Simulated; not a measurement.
# SiNH₃ (triplet): correlated methods under varied settings at distance N1–H4 along a hydrogen transfer = 1.065 Å, part 2 of 2

Gaussian basis; the settings change from run to run. The steps go on from the part before.

## (7) CCSDT(Q)/6-31G

The input, in.yaml:

```yaml
crystal:
  periodic: [false, false, false]
  atoms:
    - {symbol: N, position_ang: [-1.766631, -0.012635, -0.019666]}
    - {symbol: H, position_ang: [-2.063911, 0.955198, -0.019665]}
    - {symbol: H, position_ang: [-2.063910, -0.414934, 0.860594]}
    - {symbol: H, position_ang: [-0.701631, -0.012635, -0.019666]}
    - {symbol: Si, position_ang: [1.054369, -0.012634, -0.019666]}
basis:
  gaussian: {orbitals: 6-31G}
magnetization: {spin_polarized: true, initial_magnetization: 2}
hamiltonian: {xc: {name: r2SCAN}}
correlation: {method: ccsdt_q, electrons: outside_noble_gas}
```

Command:

```console
dft run in.yaml --threads 1 --pin off --events-out ev --progress --plain --max-ram 2393MiB
```

The program printed:

```text
Functional definition: r2SCAN
  name "r2SCAN"
  cite "Furness, Kaplan, Ning, Perdew & Sun, J. Phys. Chem. Lett. 11, 8208 (2020) doi:10.1021/acs.jpclett.0c02405"
  cite "Furness, Kaplan, Ning, Perdew & Sun, J. Phys. Chem. Lett. 11, 9248 (2020) doi:10.1021/acs.jpclett.0c03077"
  parent r2scan
  parameter k0 = 0.174
  parameter k1 = 0.065
  parameter a1 = 4.9479
  exchange = r2scan_x(k0 = k0, k1 = k1, a1 = a1)
  correlation = r2scan_c
615 factors; integrals over basis functions are off by at most 6.8e-8 eV
mean field evaluation 1: about -9403.0799 eV, gradient 3.8e1 eV
mean field evaluation 2: about -9403.0718 eV, gradient 3.8e1 eV
mean field evaluation 4: about -9407.3569 eV, gradient 1.5e1 eV
mean field evaluation 8: about -9409.4774 eV, gradient 1.4e0 eV
mean field evaluation 16: about -9409.5608 eV, gradient 5.1e-3 eV
mean field evaluation 32: about -9409.0616 eV, gradient 1.9e-3 eV
mean field evaluation 64: about -9409.5596 eV, gradient 1.9e-1 eV
mean field evaluation 96: about -9395.1012 eV, gradient 1.2e1 eV
mean field -9409.56078402 eV, -345.7949807832 hartree, gradient 5.9e-6 eV, S^2 2.005774; 9 other end points of the search recorded, 0 dependent functions left out
6 core orbitals not correlated: weight in the atoms' cores, before any rotation towards them, 1.000 or more for the frozen orbitals, at most 0.000 for the correlated occupied ones
reference -9386.46979779 eV, -344.9464026909 hartree; 7, 5 occupied and 15, 17 virtual orbitals, 615 factors
second order -3.96389049 eV of doubles, -0.18645085 eV of singles
cycle   1  -4.32786702 eV  change   -1.8e-1 eV  update   6.9e-2
cycle   2  -4.53379107 eV  change   -2.1e-1 eV  update   3.9e-2
cycle   3  -4.67726360 eV  change   -1.4e-1 eV  update   1.5e-2
cycle   4  -4.67984073 eV  change   -2.6e-3 eV  update   6.1e-3
cycle   5  -4.67855606 eV  change    1.3e-3 eV  update   3.1e-3
cycle   6  -4.67862774 eV  change   -7.2e-5 eV  update   2.3e-3
cycle   7  -4.67938004 eV  change   -7.5e-4 eV  update   1.8e-3
cycle   8  -4.67974659 eV  change   -3.7e-4 eV  update   1.5e-3
cycle   9  -4.67968508 eV  change    6.2e-5 eV  update   1.3e-3
cycle  10  -4.67983695 eV  change   -1.5e-4 eV  update   9.5e-4
cycle  11  -4.67990512 eV  change   -6.8e-5 eV  update   7.1e-4
cycle  12  -4.67983160 eV  change    7.4e-5 eV  update   5.3e-4
cycle  13  -4.67997064 eV  change   -1.4e-4 eV  update   3.4e-4
cycle  14  -4.68001896 eV  change   -4.8e-5 eV  update   2.0e-4
cycle  15  -4.68002318 eV  change   -4.2e-6 eV  update   1.1e-4
cycle  16  -4.68005894 eV  change   -3.6e-5 eV  update   5.9e-5
cycle  17  -4.68008949 eV  change   -3.1e-5 eV  update   3.6e-5
cycle  18  -4.68008205 eV  change    7.4e-6 eV  update   2.0e-5
cycle  19  -4.68008419 eV  change   -2.1e-6 eV  update   1.3e-5
cycle  20  -4.68008269 eV  change    1.5e-6 eV  update   6.5e-6
cycle  21  -4.68008151 eV  change    1.2e-6 eV  update   4.3e-6
cycle  22  -4.68008188 eV  change   -3.7e-7 eV  update   3.3e-6
cycle  23  -4.68008328 eV  change   -1.4e-6 eV  update   2.5e-6
cycle  24  -4.68008281 eV  change    4.8e-7 eV  update   2.1e-6
cycle  25  -4.68008269 eV  change    1.2e-7 eV  update   1.9e-6
cycle  26  -4.68008291 eV  change   -2.2e-7 eV  update   1.6e-6
cycle  27  -4.68008306 eV  change   -1.5e-7 eV  update   1.4e-6
perturbative correction -0.01080976 eV, -0.0003972514 hartree
Total energy: -9391.16069061 eV, -345.1187898225 hartree
```

It took 15 s on 1 thread of Arm Neoverse V1, shared host.

From the report: ⟨S²⟩ of the determinant 2.006 (pure triplet: 2.00); correlation -4.6909 eV; T1 0.023; largest double amplitude 0.08. The orbitals are Kohn-Sham ones, so correlation energy and T1 don't compare with those on Hartree-Fock orbitals.

## (8) CCSD(T)/6-31++G**

Edit in.yaml of step 7 so:

```diff
@@ -9,5 +9,7 @@
 basis:
-  gaussian: {orbitals: 6-31G}
+  gaussian: {orbitals: "6-31++G**"}
 magnetization: {spin_polarized: true, initial_magnetization: 2}
 hamiltonian: {xc: {name: r2SCAN}}
-correlation: {method: ccsdt_q, electrons: outside_noble_gas}
+correlation: {method: ccsd_t, electrons: outside_noble_gas}
+scf: {lower_state_search: full}
+output: {forces: true}
```

Launched as before.

The program printed:

```text
Functional definition: r2SCAN
  name "r2SCAN"
  cite "Furness, Kaplan, Ning, Perdew & Sun, J. Phys. Chem. Lett. 11, 8208 (2020) doi:10.1021/acs.jpclett.0c02405"
  cite "Furness, Kaplan, Ning, Perdew & Sun, J. Phys. Chem. Lett. 11, 9248 (2020) doi:10.1021/acs.jpclett.0c03077"
  parent r2scan
  parameter k0 = 0.174
  parameter k1 = 0.065
  parameter a1 = 4.9479
  exchange = r2scan_x(k0 = k0, k1 = k1, a1 = a1)
  correlation = r2scan_c
537 factors; integrals over basis functions are off by at most 1.7e-3 eV
mean field evaluation 1: about -9400.8686 eV, gradient 4.7e1 eV
mean field evaluation 2: about -9400.8672 eV, gradient 4.7e1 eV
mean field evaluation 4: about -9408.0915 eV, gradient 1.6e1 eV
mean field evaluation 8: about -9410.5982 eV, gradient 1.1e0 eV
mean field evaluation 16: about -9410.6796 eV, gradient 1.3e-2 eV
mean field evaluation 32: about -9409.9119 eV, gradient 6.2e0 eV
mean field evaluation 64: about -9410.4757 eV, gradient 1.3e0 eV
mean field evaluation 96: about -9410.5931 eV, gradient 9.5e-1 eV
mean field evaluation 128: about -9359.5765 eV, gradient 3.4e1 eV
mean field evaluation 160: about -9410.6796 eV, gradient 2.1e-5 eV
mean field -9410.67956111 eV, -345.8360950831 hartree, gradient 4.0e-6 eV, S^2 2.009766; 11 other end points of the search recorded, 0 dependent functions left out
6 core orbitals not correlated: weight in the atoms' cores, before any rotation towards them, 1.000 or more for the frozen orbitals, at most 0.000 for the correlated occupied ones
reference -9387.58779968 eV, -344.9874885027 hartree; 7, 5 occupied and 47, 49 virtual orbitals, 537 factors
second order -6.87590331 eV of doubles, -0.21336774 eV of singles
cycle   1  -7.37319136 eV  change   -2.9e-1 eV  update   7.1e-2
cycle   2  -7.58948160 eV  change   -2.2e-1 eV  update   3.0e-2
cycle   3  -7.67672881 eV  change   -8.7e-2 eV  update   1.2e-2
cycle   4  -7.68095436 eV  change   -4.2e-3 eV  update   4.9e-3
cycle   5  -7.68188218 eV  change   -9.3e-4 eV  update   2.5e-3
cycle   6  -7.68222127 eV  change   -3.4e-4 eV  update   1.8e-3
cycle   7  -7.68227237 eV  change   -5.1e-5 eV  update   1.5e-3
cycle   8  -7.68247040 eV  change   -2.0e-4 eV  update   1.3e-3
cycle   9  -7.68293303 eV  change   -4.6e-4 eV  update   1.2e-3
cycle  10  -7.68289446 eV  change    3.9e-5 eV  update   8.9e-4
cycle  11  -7.68333025 eV  change   -4.4e-4 eV  update   5.5e-4
cycle  12  -7.68329487 eV  change    3.5e-5 eV  update   2.8e-4
cycle  13  -7.68332179 eV  change   -2.7e-5 eV  update   1.5e-4
cycle  14  -7.68332715 eV  change   -5.4e-6 eV  update   7.9e-5
cycle  15  -7.68333827 eV  change   -1.1e-5 eV  update   4.2e-5
cycle  16  -7.68332896 eV  change    9.3e-6 eV  update   1.6e-5
cycle  17  -7.68332406 eV  change    4.9e-6 eV  update   6.7e-6
cycle  18  -7.68332136 eV  change    2.7e-6 eV  update   3.4e-6
cycle  19  -7.68332124 eV  change    1.2e-7 eV  update   1.7e-6
cycle  20  -7.68332175 eV  change   -5.1e-7 eV  update   7.9e-7
cycle  21  -7.68332220 eV  change   -4.5e-7 eV  update   4.9e-7
cycle  22  -7.68332237 eV  change   -1.7e-7 eV  update   3.6e-7
cycle  23  -7.68332230 eV  change    7.8e-8 eV  update   2.9e-7
cycle  24  -7.68332240 eV  change   -1.0e-7 eV  update   2.6e-7
cycle  25  -7.68332234 eV  change    6.3e-8 eV  update   2.2e-7
cycle  26  -7.68332234 eV  change   -4.6e-9 eV  update   1.7e-7
cycle  27  -7.68332234 eV  change   -3.4e-9 eV  update   1.2e-7
perturbative correction -0.20274419 eV, -0.0074507116 hartree
the calculation of the forces begins
Total energy: -9395.47386622 eV, -345.2772961026 hartree
Atom 0 at    -1.766631    -0.012635    -0.019666 Å, force     0.911660    -0.163451    -0.254414 eV/Å
Atom 1 at    -2.063911     0.955198    -0.019665 Å, force     0.098838     0.266053    -0.029837 eV/Å
Atom 2 at    -2.063910    -0.414934     0.860594 Å, force     0.098838    -0.137728     0.229576 eV/Å
Atom 3 at    -0.701631    -0.012635    -0.019666 Å, force    -2.829193     0.002873     0.004474 eV/Å
Atom 4 at     1.054369    -0.012634    -0.019666 Å, force     1.719856     0.032253     0.050201 eV/Å
Dipole moment:    -0.114639     0.181581     0.282633 e Å
```

It took 42 s on 1 thread of Arm Neoverse V1, shared host; peak memory 0.26 GiB.

From the report: ⟨S²⟩ of the determinant 2.010 (pure triplet: 2.00); correlation -7.8861 eV; T1 0.022; largest double amplitude 0.05. The orbitals are Kohn-Sham ones, so correlation energy and T1 don't compare with those on Hartree-Fock orbitals.

## (9) CCSD(T)/6-31++G**

Edit in.yaml of step 8 so:

```diff
@@ -9,7 +9,6 @@
 basis:
-  gaussian: {orbitals: "6-31++G**"}
-magnetization: {spin_polarized: true, initial_magnetization: 2}
+  gaussian: {orbitals: "6-31++G**", fitting: {mean_field: def2-universal-jkfit}}
+magnetization: {spin_polarized: false, initial_magnetization: 2}
 hamiltonian: {xc: {name: r2SCAN}}
 correlation: {method: ccsd_t, electrons: outside_noble_gas}
-scf: {lower_state_search: full}
-output: {forces: true}
+accuracy: high
```

The command is unchanged.

The program printed:

```text
Functional definition: r2SCAN
  name "r2SCAN"
  cite "Furness, Kaplan, Ning, Perdew & Sun, J. Phys. Chem. Lett. 11, 8208 (2020) doi:10.1021/acs.jpclett.0c02405"
  cite "Furness, Kaplan, Ning, Perdew & Sun, J. Phys. Chem. Lett. 11, 9248 (2020) doi:10.1021/acs.jpclett.0c03077"
  parent r2scan
  parameter k0 = 0.174
  parameter k1 = 0.065
  parameter a1 = 4.9479
  exchange = r2scan_x(k0 = k0, k1 = k1, a1 = a1)
  correlation = r2scan_c
259 factors; integrals over basis functions are off by at most 1.4e-1 eV
mean field evaluation 1: about -9400.8761 eV, gradient 6.4e1 eV
mean field evaluation 2: about -9400.8782 eV, gradient 6.4e1 eV
mean field evaluation 4: about -9405.7118 eV, gradient 2.7e1 eV
mean field evaluation 8: about -9410.4228 eV, gradient 3.3e0 eV
mean field evaluation 16: about -9410.6146 eV, gradient 2.1e-2 eV
mean field evaluation 32: about -9410.6146 eV, gradient 4.1e-2 eV
mean field evaluation 64: about -9410.0957 eV, gradient 7.2e0 eV
mean field evaluation 96: about -9352.6624 eV, gradient 5.2e1 eV
mean field -9410.61461954 eV, -345.8337085244 hartree, gradient 1.1e-8 eV, S^2 2.000000; 9 other end points of the search recorded, 0 dependent functions left out
mean field evaluation 128: about -9387.5077 eV, gradient 4.2e-3 eV
mean field evaluation 160: about -9387.4393 eV, gradient 4.1e-1 eV
6 core orbitals not correlated: weight in the atoms' cores, before any rotation towards them, 1.000 or more for the frozen orbitals, at most 0.000 for the correlated occupied ones
reference -9387.47585770 eV, -344.9833747110 hartree; 7, 5 occupied and 47, 49 virtual orbitals, 259 factors
second order -6.90533253 eV of doubles, -0.28200583 eV of singles
cycle   1  -7.48627962 eV  change   -3.0e-1 eV  update   7.2e-2
cycle   2  -7.70383894 eV  change   -2.2e-1 eV  update   3.0e-2
cycle   3  -7.78738674 eV  change   -8.4e-2 eV  update   1.2e-2
cycle   4  -7.79151238 eV  change   -4.1e-3 eV  update   5.0e-3
cycle   5  -7.79266502 eV  change   -1.2e-3 eV  update   2.8e-3
cycle   6  -7.79304052 eV  change   -3.8e-4 eV  update   2.1e-3
cycle   7  -7.79308013 eV  change   -4.0e-5 eV  update   1.9e-3
cycle   8  -7.79337339 eV  change   -2.9e-4 eV  update   1.7e-3
cycle   9  -7.79416609 eV  change   -7.9e-4 eV  update   1.4e-3
cycle  10  -7.79415265 eV  change    1.3e-5 eV  update   9.4e-4
cycle  11  -7.79458075 eV  change   -4.3e-4 eV  update   4.9e-4
cycle  12  -7.79453958 eV  change    4.1e-5 eV  update   2.4e-4
cycle  13  -7.79456163 eV  change   -2.2e-5 eV  update   1.4e-4
cycle  14  -7.79457018 eV  change   -8.5e-6 eV  update   7.0e-5
cycle  15  -7.79457983 eV  change   -9.6e-6 eV  update   3.6e-5
cycle  16  -7.79457044 eV  change    9.4e-6 eV  update   1.4e-5
cycle  17  -7.79456773 eV  change    2.7e-6 eV  update   5.4e-6
cycle  18  -7.79456577 eV  change    2.0e-6 eV  update   2.6e-6
cycle  19  -7.79456559 eV  change    1.8e-7 eV  update   1.2e-6
cycle  20  -7.79456587 eV  change   -2.8e-7 eV  update   5.6e-7
cycle  21  -7.79456613 eV  change   -2.5e-7 eV  update   4.0e-7
cycle  22  -7.79456625 eV  change   -1.2e-7 eV  update   3.3e-7
cycle  23  -7.79456624 eV  change    7.2e-9 eV  update   2.7e-7
cycle  24  -7.79456630 eV  change   -6.1e-8 eV  update   2.1e-7
cycle  25  -7.79456629 eV  change    1.2e-8 eV  update   1.5e-7
cycle  26  -7.79456636 eV  change   -7.3e-8 eV  update   9.8e-8
cycle  27  -7.79456638 eV  change   -2.4e-8 eV  update   6.2e-8
cycle  28  -7.79456637 eV  change    1.8e-8 eV  update   4.1e-8
cycle  29  -7.79456638 eV  change   -1.3e-8 eV  update   2.9e-8
cycle  30  -7.79456641 eV  change   -2.9e-8 eV  update   6.0e-8
cycle  31  -7.79456642 eV  change   -1.2e-8 eV  update   2.1e-8
cycle  32  -7.79456642 eV  change   -1.5e-9 eV  update   8.0e-9
cycle  33  -7.79456642 eV  change   -2.3e-9 eV  update   3.8e-9
cycle  34  -7.79456642 eV  change   3.9e-10 eV  update   1.5e-9
perturbative correction -0.20460514 eV, -0.0075191003 hartree
Total energy: -9395.47502927 eV, -345.2773388439 hartree
```

Wall time 39 s (1 thread of Arm Neoverse V1, shared host); peak memory 0.25 GiB.

From the report: correlation -7.9992 eV; T1 0.027; largest double amplitude 0.05. The orbitals are Kohn-Sham ones, so correlation energy and T1 don't compare with those on Hartree-Fock orbitals.

## (10) The runs in one table

| level | correlated | functions | energy (eV) | time |
| --- | --- | --- | --- | --- |
| CISD/STO-3G | outside noble gas | 17 | -9278.4841 | 0.51 s |
| HF/def2-SVP |  | 47 | -9384.3122 | 1.7 s |
| HF/6-31G |  | 28 | -9386.7738 | 0.33 s |
| MP2 on ROHF/6-31G | valence | 28 | -9390.5252 | 0.42 s |
| CCSD(T) on UHF/def2-mTZVP | outside noble gas | 50 | -9395.7759 | 2.7 s |
| CCSDT(Q)/6-31G (on r2SCAN orbitals) | outside noble gas | 28 | -9391.1607 | 15 s |
| CCSD(T)/6-31++G** (on r2SCAN orbitals) | outside noble gas | 60 | -9395.4739 | 42 s |
| CCSD(T)/6-31++G** (on r2SCAN orbitals) | outside noble gas | 60 | -9395.4750 | 39 s |

## (11) Outcome

This closing draws on all 2 parts.

| quantity | value |
| --- | --- |
| runs | 8 |
| quickest | HF/6-31G, 0.33 s |
| slowest | CCSD(T)/6-31++G** (on r2SCAN orbitals), 42 s |

What this shows: Total energies in different bases, with other cores or another treatment of relativity can't be set against each other. CCSD(T)/6-31++G** (on r2SCAN orbitals) took 126 times as long as HF/6-31G; the jobs differ in more than the method.
